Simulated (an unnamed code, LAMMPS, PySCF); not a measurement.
## Bulk modulus of diamond-structure Ge: levels of theory against measurement

Reference value: 77.3 GPa (measured, low-temperature value with the zero-point effect removed, our sources range from 77.3 to 79.4; as tabulated in Tanner et al. (2021), arXiv:2110.11888).

```csv
level (code),value (GPa),cell (Å³/atom),error (%)
Tersoff Ge.tersoff (a germanene fit) (LAMMPS),85.1,21.40,+10.1
LDA (unnamed code),71.3,22.20,-7.8
PBE (unnamed code),59.0,23.90,-24
r²SCAN (unnamed code),70.8,22.84,-8.4
Hartree–Fock (unnamed code),83.4,23.57,+7.9
MP2 (PySCF),72.6 ± 2,22.57,-6.1
CCSD(T) (PySCF),68.3 ± 2,22.89,-11.6
```

MP2 (-6.1 %), LDA (-7.8 %), Hartree–Fock (+7.9 %) and r²SCAN (-8.4 %) miss by too similar amounts to say which is nearest, given the spread of the reference and MP2's bar of ± 2 GPa. Of all levels shown, PBE (-24 %) misses by most. Within 15 %: Tersoff Ge.tersoff (a germanene fit), LDA, r²SCAN, Hartree–Fock, MP2, CCSD(T).

A ± on a computed value is a rough bar: the spread of its extrapolation, a floor set from checks against published values, or a statistical error. MP2 and CCSD(T) were run with pseudopotentials, whose core shells are not correlated; the bars leave out the errors from this, so these two misses are not the levels' own alone. Each level is taken at its own relaxed cell. Cutoffs and k meshes differ between the levels. The unnamed code's density-functional and Hartree–Fock values are scalar-relativistic unless marked +SOC, with PAW data made under PBE.

Empirical potentials (Tersoff Ge.tersoff (a germanene fit)) are fitted to chosen data: where that held the value shown, agreement is built in, and what lay outside the fit can be far off.

Differences are worked out from the printed values.

The unnamed code is a program for electronic structure.
